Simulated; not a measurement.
**BH− (quartet): one geometry, many settings**

What do other methods and options give for BH− (quartet) at this geometry, and how long do they take?

Program: an electronic-structure code, Gaussian basis. Level of theory: the settings change from run to run. These are calculated values, not measurements.

20 further runs of the same task are left out: 2 for a known fault of the program, 9 that didn't finish, 9 set aside as unsound or not needed.

### Step 1. The system

The geometry is a PBE0/def2-TZVPD stationary point (not a proven minimum).

2 atoms, charge -1, spin multiplicity 4.

Atoms are counted from 1 here; the program's logs count them from 0.

Bond lengths: B1–H2 1.206 Å.

### Step 2. NEVPT4(SD)(5,7)/6-31++G**

Input file in.yaml:

```yaml
crystal:
  periodic: [false, false, false]
  atoms:
    - {symbol: B, position_ang: [0.000000, 0.000000, 0.000000]}
    - {symbol: H, position_ang: [0.000000, 0.000000, 1.205800]}
basis:
  gaussian: {orbitals: "6-31++G**"}
total_charge: -1
magnetization: {spin_polarized: false, initial_magnetization: 3}
correlation: {method: fic_nevpt4_sd, electrons: outside_noble_gas, active_space: {window: {electrons: 5, orbitals: 7}}}
scf: {lower_state_search: off}
```

On the command line:

```bash
> dft run in.yaml --threads 1 --pin off --events-out ev --progress --plain --max-ram 2393MiB
```

Log:

```text
Functional definition: HF
  name "HF"
  cite "Fock, Z. Phys. 61, 126 (1930) doi:10.1007/BF01340294"
  parent pbe
  exchange = exact_x
  correlation = 0
these checks for a lower state are left out or cut short: stability, starts, cluster_reference, orbital_swaps, neighbouring_geometries, increment
222 factors; integrals over basis functions are off by at most 1.6e-3 eV
mean field evaluation 1: about -677.4142 eV, gradient 1.7e1 eV
mean field evaluation 2: about -677.5265 eV, gradient 1.7e1 eV
mean field evaluation 4: about -682.9350 eV, gradient 3.7e0 eV
mean field evaluation 8: about -683.2172 eV, gradient 4.6e-1 eV
mean field evaluation 16: about -683.2248 eV, gradient 1.4e-6 eV
mean field -683.22484833 eV, -25.1080500696 hartree, gradient 1.4e-6 eV, S^2 3.750000; 0 other end points of the search recorded, 0 dependent functions left out
reference -683.22484833 eV, -25.1080500696 hartree; 5, 2 occupied and 20, 23 virtual orbitals, 222 factors
state -683.98671591 eV, -25.1360481870 hartree
state -683.98671591 eV, -25.1360481870 hartree; corrected -685.04434906 eV, -25.1749154881 hartree
Total energy: -685.04434906 eV, -25.1749154881 hartree
Checks for a lower state left out: stability, starts, cluster_reference, orbital_swaps, neighbouring_geometries, increment
```

Run time: 2.5 s. Hardware: 1 thread of AMD EPYC, shared host.

From the report: 124 determinants; active occupations 1.97, 1.00, 1.00, 1.00, 0.02, 0.01, 0.01.

### Step 3. MP2 on ROHF/cc-pVDZ

Input file in.yaml:

```yaml
crystal:
  periodic: [false, false, false]
  atoms:
    - {symbol: B, position_ang: [0.000000, 0.000000, 0.000000]}
    - {symbol: H, position_ang: [0.000000, 0.000000, 1.205800]}
basis:
  gaussian: {orbitals: cc-pVDZ}
total_charge: -1
magnetization: {spin_polarized: false, initial_magnetization: 3}
correlation: {method: mp2, electrons: all}
```

Same command.

Log:

```text
Functional definition: HF
  name "HF"
  cite "Fock, Z. Phys. 61, 126 (1930) doi:10.1007/BF01340294"
  parent pbe
  exchange = exact_x
  correlation = 0
177 factors; integrals over basis functions are off by at most 7.5e-4 eV
mean field evaluation 1: about -680.7651 eV, gradient 1.1e1 eV
mean field evaluation 2: about -680.7673 eV, gradient 1.1e1 eV
mean field evaluation 4: about -682.8296 eV, gradient 1.7e0 eV
mean field evaluation 8: about -682.9019 eV, gradient 3.9e-4 eV
mean field -682.90194924 eV, -25.0961837471 hartree, gradient 1.5e-6 eV, S^2 3.750000; 1 other end points of the search recorded, 0 dependent functions left out
mean field evaluation 16: about -681.4389 eV, gradient 8.2e0 eV
reference -682.90194924 eV, -25.0961837471 hartree; 5, 2 occupied and 14, 17 virtual orbitals, 177 factors
second order -1.46602690 eV of doubles, -0.02002527 eV of singles
Total energy: -684.38800141 eV, -25.1507951571 hartree
```

Wall time 0.59 s (1 thread of AMD EPYC, shared host).

### Step 4. CCSDT(Q) on UHF/aug-cc-pVDZ

Input file in.yaml:

```yaml
crystal:
  periodic: [false, false, false]
  atoms:
    - {symbol: B, position_ang: [0.000000, 0.000000, 0.000000]}
    - {symbol: H, position_ang: [0.000000, 0.000000, 1.205800]}
basis:
  gaussian: {orbitals: aug-cc-pVDZ}
total_charge: -1
magnetization: {spin_polarized: true, initial_magnetization: 3}
correlation: {method: ccsdt_q, electrons: valence}
accuracy: high
```

Same command.

Log, shortened:

```text
Functional definition: HF
  name "HF"
  cite "Fock, Z. Phys. 61, 126 (1930) doi:10.1007/BF01340294"
  parent pbe
[...]
536 factors; integrals over basis functions are off by at most 2.1e-9 eV
[...]
mean field -683.31261700 eV, -25.1112755088 hartree, gradient 4.5e-8 eV, S^2 3.752986; 3 other end points of the search recorded, 0 dependent functions left out
determinant -683.31261700 eV, -25.1112755088 hartree, with singles and doubles -685.35209877 eV, -25.1862250813 hartree
determinant -682.02035078 eV, -25.0637856011 hartree, with singles and doubles -683.62108228 eV, -25.1226113988 hartree
1 core orbitals not correlated: weight in the atoms' cores, before any rotation towards them, 1.000 or more for the frozen orbitals, at most 0.000 for the correlated occupied ones
reference -683.31261700 eV, -25.1112755088 hartree; 4, 1 occupied and 27, 30 virtual orbitals, 536 factors
second order -1.60337050 eV of doubles, -0.00000000 eV of singles
cycle   1  -1.91987181 eV  change   -3.2e-1 eV  update   5.4e-2
[...]
cycle  25  -2.12913193 eV  change  -3.8e-11 eV  update  4.0e-10
perturbative correction -0.00238338 eV, -0.0000875876 hartree
Total energy: -685.44413231 eV, -25.1896072516 hartree
```

Wall time 11 s (1 thread of AMD EPYC, shared host).

From the report: ⟨S²⟩ of the determinant 3.753 (pure quartet: 3.75); correlation -2.1315 eV; T1 0.027; largest double amplitude 0.09.

### Step 5. CASSCF(5,4)/6-31G

Input file in.yaml:

```yaml
crystal:
  periodic: [false, false, false]
  atoms:
    - {symbol: B, position_ang: [0.000000, 0.000000, 0.000000]}
    - {symbol: H, position_ang: [0.000000, 0.000000, 1.205800]}
basis:
  gaussian: {orbitals: 6-31G}
total_charge: -1
magnetization: {spin_polarized: false, initial_magnetization: 3}
correlation: {active_space: {window: {electrons: 5, orbitals: 4}}}
scf: {lower_state_search: full}
```

Same command.

Log:

```text
Functional definition: HF
  name "HF"
  cite "Fock, Z. Phys. 61, 126 (1930) doi:10.1007/BF01340294"
  parent pbe
  exchange = exact_x
  correlation = 0
158 factors; integrals over basis functions are off by at most 2.7e-4 eV
mean field evaluation 1: about -680.1907 eV, gradient 1.1e1 eV
mean field evaluation 2: about -680.1959 eV, gradient 1.1e1 eV
mean field evaluation 4: about -682.0618 eV, gradient 1.4e0 eV
mean field evaluation 8: about -682.0991 eV, gradient 6.0e-4 eV
mean field evaluation 16: about -654.4609 eV, gradient 1.8e1 eV
mean field evaluation 32: about -681.7858 eV, gradient 3.7e0 eV
mean field -682.09913118 eV, -25.0666807276 hartree, gradient 3.0e-6 eV, S^2 3.750000; 5 other end points of the search recorded, 0 dependent functions left out
reference -682.09913118 eV, -25.0666807276 hartree; 5, 2 occupied and 6, 9 virtual orbitals, 158 factors
state -682.09913118 eV, -25.0666807276 hartree
Total energy: -682.09913118 eV, -25.0666807276 hartree
```

Run time: 0.5 s. Hardware: 1 thread of AMD EPYC, shared host.

From the report: 4 determinants; active occupations 2.00, 1.00, 1.00, 1.00. With so small a space the active step adds no correlation: the energy is the mean field's.

### Step 6. CCSDT on UHF/aug-cc-pVDZ

Input file in.yaml:

```yaml
crystal:
  periodic: [false, false, false]
  atoms:
    - {symbol: B, position_ang: [0.000000, 0.000000, 0.000000]}
    - {symbol: H, position_ang: [0.000000, 0.000000, 1.205800]}
basis:
  gaussian: {orbitals: aug-cc-pVDZ}
total_charge: -1
magnetization: {spin_polarized: true, initial_magnetization: 3}
correlation: {method: ccsdt, electrons: all}
scf: {lower_state_search: light}
output: {forces: true}
```

Launched as before.

Log, shortened:

```text
Functional definition: HF
  name "HF"
  cite "Fock, Z. Phys. 61, 126 (1930) doi:10.1007/BF01340294"
  parent pbe
[...]
503 factors; integrals over basis functions are off by at most 2.1e-7 eV
[...]
mean field -683.31261700 eV, -25.1112755088 hartree, gradient 1.1e-6 eV, S^2 3.752986; 3 other end points of the search recorded, 0 dependent functions left out
determinant -683.31261700 eV, -25.1112755088 hartree, with singles and doubles -685.38969083 eV, -25.1876065641 hartree
determinant -682.02035076 eV, -25.0637856006 hartree, with singles and doubles -683.65633230 eV, -25.1239068131 hartree
reference -683.31261700 eV, -25.1112755088 hartree; 5, 2 occupied and 27, 30 virtual orbitals, 503 factors
second order -1.64250191 eV of doubles, -0.00000000 eV of singles
cycle   1  -1.95829617 eV  change   -3.2e-1 eV  update   5.4e-2
[...]
cycle  15  -2.16731362 eV  change    1.7e-7 eV  update   4.0e-7
[...]
Total energy: -685.47993062 eV, -25.1909228151 hartree
Atom 0 at     0.000000     0.000000     0.000000 Å, force    -0.000000    -0.000000    -0.350532 eV/Å
Atom 1 at     0.000000     0.000000     1.205800 Å, force     0.000000     0.000000     0.350532 eV/Å
Dipole moment:    -0.000000     0.000000     0.199528 e Å
```

It took 44 s on 1 thread of AMD EPYC, shared host; peak memory 0.3 GiB.

From the report: ⟨S²⟩ of the determinant 3.753 (pure quartet: 3.75); correlation -2.1673 eV; T1 0.023; largest double amplitude 0.09.

### Step 7. CCSDT(Q)/aug-cc-pVDZ

Input file in.yaml:

```yaml
crystal:
  periodic: [false, false, false]
  atoms:
    - {symbol: B, position_ang: [0.000000, 0.000000, 0.000000]}
    - {symbol: H, position_ang: [0.000000, 0.000000, 1.205800]}
basis:
  gaussian: {orbitals: aug-cc-pVDZ}
total_charge: -1
magnetization: {spin_polarized: false, initial_magnetization: 3}
hamiltonian: {xc: {name: PBE0}}
correlation: {method: ccsdt_q, electrons: outside_noble_gas, diis_vectors: 2}
scf: {lower_state_search: off}
output: {forces: true}
```

Launched as before.

Log, shortened:

```text
Functional definition: PBE0
  name "PBE0"
  cite "Adamo & Barone, J. Chem. Phys. 110, 6158 (1999) doi:10.1063/1.478522"
  cite "Perdew, Burke & Ernzerhof, Phys. Rev. Lett. 77, 3865 (1996) doi:10.1103/PhysRevLett.77.3865"
  parent pbe
[...]
503 factors; integrals over basis functions are off by at most 2.1e-7 eV
[...]
mean field -686.66600856 eV, -25.2345103755 hartree, gradient 1.9e-6 eV, S^2 3.750000; 0 other end points of the search recorded, 0 dependent functions left out
1 core orbitals not correlated: weight in the atoms' cores, before any rotation towards them, 1.000 or more for the frozen orbitals, at most 0.000 for the correlated occupied ones
reference -683.18017084 eV, -25.1064082021 hartree; 4, 1 occupied and 27, 30 virtual orbitals, 503 factors
second order -1.70672672 eV of doubles, -0.06441654 eV of singles
cycle   1  -2.07521549 eV  change   -3.0e-1 eV  update   4.8e-2
[...]
cycle  19  -2.24829246 eV  change   -2.0e-7 eV  update   3.6e-7
perturbative correction -0.00255386 eV, -0.0000938525 hartree
[...]
Total energy: -685.43101715 eV, -25.1891252786 hartree
Atom 0 at     0.000000     0.000000     0.000000 Å, force     0.000000    -0.000000    -0.379455 eV/Å
Atom 1 at     0.000000     0.000000     1.205800 Å, force    -0.000000     0.000000     0.379455 eV/Å
Dipole moment:     0.000000     0.000000     0.199482 e Å
Checks for a lower state left out: starts, cluster_reference, orbital_swaps, neighbouring_geometries, increment
```

It took 39 s on 1 thread of AMD EPYC, shared host; peak memory 0.3 GiB.

From the report: correlation -2.2508 eV; T1 0.017; largest double amplitude 0.09. The orbitals are Kohn-Sham ones, so correlation energy and T1 don't compare with those on Hartree-Fock orbitals.

### Step 8. All runs side by side

Where basis and cores are those of an earlier FCI/aug-cc-pVDZ run (-685.4441 eV), and the state is the same kind, the miss against it is given.

```
                                  level         correlated  functions  energy (eV)  from FCI (meV)    time
              NEVPT4(SD)(5,7)/6-31++G**  outside noble gas         25    -685.0443                   2.5 s
                    MP2 on ROHF/cc-pVDZ                all         19    -684.3880                  0.59 s
            CCSDT(Q) on UHF/aug-cc-pVDZ            valence         32    -685.4441             0.0    11 s
                      CASSCF(5,4)/6-31G                            11    -682.0991                   0.5 s
               CCSDT on UHF/aug-cc-pVDZ                all         32    -685.4799                    44 s
CCSDT(Q)/aug-cc-pVDZ (on PBE0 orbitals)  outside noble gas         32    -685.4310            13.1    39 s
```

### Step 9. Summary of results

| quantity | value |
| --- | --- |
| runs | 6 |
| quickest | CASSCF(5,4)/6-31G, 0.5 s |
| slowest | CCSDT on UHF/aug-cc-pVDZ, 44 s |

In words: Total energies in different bases, with other cores or another treatment of relativity can't be set against each other. CCSDT on UHF/aug-cc-pVDZ took 88 times as long as CASSCF(5,4)/6-31G; the jobs differ in more than the method. Among the correlated runs with a miss given, it spans -0 to +13 meV. Cores frozen from Kohn-Sham orbitals shift the total energy.
